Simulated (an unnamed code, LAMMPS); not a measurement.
# Bulk modulus B0 of zinc-blende CdTe: levels of theory against measurement

Reference value: 43.7 GPa (measured, room temperature, no zero-point or thermal correction, sources range from 42.0 to 43.7; as tabulated in Elmahjoubi et al. (2023), arXiv:2303.01780).

```csv
level (code),value (GPa),cell (Å³/atom)
Stillinger–Weber CdTe.sw (LAMMPS),28.0,34.43
LDA (unnamed code),46.2,32.90
PBE (unnamed code),…,36.23
PBEsol+SOC (unnamed code),…,34.17
r²SCAN (unnamed code),40.3,35.25
r²SCAN+SOC (unnamed code),40.1,35.25
PBE0 (unnamed code),40.3,35.23
```

Complete the blanks.


- PBE (unnamed code), value (GPa): 35.1
- PBEsol+SOC (unnamed code), value (GPa): 41.0

Differences against the reference: Stillinger–Weber CdTe.sw -36 %, LDA +5.7 %, PBE -19.7 %, PBEsol+SOC -6.2 %, r²SCAN -7.8 %, r²SCAN+SOC -8.2 %, PBE0 -7.8 %.

Leaving aside Stillinger–Weber CdTe.sw, which can be fitted to such values or carry a doubt: The reference is not for a static lattice or low temperature, so close values are not ranked against it.

The measured value isn't corrected to a static lattice, so vibrations enter the comparison. A static lattice is as a rule stiffer than a warm one, by over a tenth in soft solids.  Each level is taken at its own relaxed cell. Cutoffs and k meshes differ between the levels. The unnamed code's density-functional and Hartree–Fock values are scalar-relativistic unless marked +SOC, with PAW data made under PBE.

Empirical potentials (Stillinger–Weber CdTe.sw) are fitted to chosen data, which need not cover the solid at hand: agreement can be built in, and what lay outside the fit can be far off.

Differences are worked out from the printed values.
